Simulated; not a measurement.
With PBE (plane waves, PAW), Al in the fcc (Cu type) structure (Fm-3m) relaxes to a = 4.040 Å. Al has 12 nearest neighbours from 2.86 Å (cuboctahedral).

Electronic character: metallic (no gap).

Measured, for comparison: a (Å) 4.018 [static lattice; 0 K; as given in Daniel Mejia-Rodriguez, S. B. Trickey, Physical review. B. (2018), arXiv:1807.09216] against 4.040. The calculation is for a static lattice.

The cell was relaxed with PBE under the symmetry of its start.

Potentials: the later of the program's two PAW sets.
